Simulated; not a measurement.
Between its transverse and longitudinal optical frequencies a polar crystal has a negative permittivity, reflects like a metal and carries surface phonon polaritons.

The yardstick is 3C-SiC. Cubic crystals with one infrared-active mode.

Methods, by column: ω_TO: r²SCAN, linear response at the zone centre; ε∞, ε₀: r²SCAN, linear response, mean over directions (which differ by under 30 %).

Runs started from generated or typed cells of the structure named: 3C-SiC. Spin–orbit coupling is left out unless named.

```tsv
crystal	ω_TO (cm⁻¹)	ε∞	ε₀ (static)	measured ω_TO (cm⁻¹)
CuCl (zinc blende)	156	4.50	6.95	–
3C-SiC, reference	799	6.52	9.80	796
CsI (CsCl type)	57	3.09	7.05	64
AgI (zinc blende)	96	4.63	6.56	–
Li2O (anti-fluorite)	459	2.74	6.98	–
```

Working rules: Lyddane–Sachs–Teller: ω_LO = ω_TO √(ε₀/ε∞); surface mode against vacuum, where ε = −1: ω_TO √((ε₀ + 1)/(ε∞ + 1)); wavelength = 10⁴/wavenumber; width = (ω_LO − ω_TO)/ω_TO.

**Question.** Work out ω_LO by LST, surface mode, surface-mode wavelength and band width for AgI.

**Answer.** 
- ω_LO = 96 × √(6.56/4.63) = 114.3 cm⁻¹
- surface mode: 96 × √((6.56 + 1)/(4.63 + 1)) = 111.2 cm⁻¹
- surface-mode wavelength: 10⁴/111.2 = 89.9 μm
- band width: 100 × (114.3 − 96)/96 = 19 %

**Question.** Rank all rows by band width, highest first.

**Answer.** The same steps for every row:

```
crystal               ω_LO by LST (cm⁻¹)  surface mode (cm⁻¹)  surface-mode wavelength (μm)  band width (%)
--------------------  ------------------  -------------------  ----------------------------  --------------
CuCl (zinc blende)                 193.9                187.6                          53.3              24
3C-SiC, reference                    980                957.5                          10.4              23
CsI (CsCl type)                     86.1                 80.0                           125              51
AgI (zinc blende)                  114.3                111.2                          89.9              19
Li2O (anti-fluorite)               732.6                  670                          14.9              60
```

By band width (highest first): Li2O (60 ± 5.1), CsI (51 ± 4.9), CuCl (24 ± 4.0) ≈ 3C-SiC (23 ± 4.0) ≈ AgI (19 ± 3.8). The ± follows from allowances picked for this note (ω_TO 3 %, ε∞ 4 %, ε₀ 5 %, 0.5 % on the figure itself), carried to first order and added in quadrature; ≈ joins neighbours closer than their two ± added in quadrature. On this figure 2 of 4 candidates do clearly better than the reference.

ω_TO, computed minus measured: 3C-SiC +0 %, CsI −11 %. The miss passes 2.5 times the allowance (10 % at least for gaps, and where none is set) for CsI; the cause may lie in the method, in the phase or state computed, or in the measured entry.

Damping, which sets the quality of the modes, is not computed. Where several phases of a formula are at hand, those over 0.1 eV/atom above the lowest were not drawn (by r²SCAN where it compared them, else by the largest value; a layered or molecular lowest phase counts only with a dispersion term); other phases could lie lower still. Rows were sampled with a lean to familiar crystals, related or not, whatever their agreement with measurement; tables with many equal figures were not kept. Limits of the draw: cubic crystals with one polar mode, ε₀ over 1.03 ε∞; for ε, a gap over 0.5 eV at its level, values under 300, no layered crystals; no unfamiliar magnets, and cubic perovskites only if shown or known to be stable. As a rule kept out of such tables: 4f compounds, open-shell compounds run without a Hubbard term, cells found unstable in the tests at hand, cells close to a higher symmetry, and runs set to a pressure or over 12 % in volume from the crystal's fullest run. A dash marks a value that is not given here.

A measured value of the kinds listed is shown where the reference table holds a checked lead value of that kind for the structure, not marked there as doubtful, approximate or recalled, whatever its agreement with ours; values from the Materials Project, the COD, web pages and sources after 2024 are not used, and direct gaps only where our runs find the gap direct. Sources of the measured entries: 3C-SiC ω_TO (temperature not stated), as given in Wang et al. 1996, arXiv:mtrl-th/9510002. CsI ω_TO (temperature not stated), as given in arXiv:cond-mat/9408044. Differences from them hold thermal and zero-point effects unless the basis says static lattice.
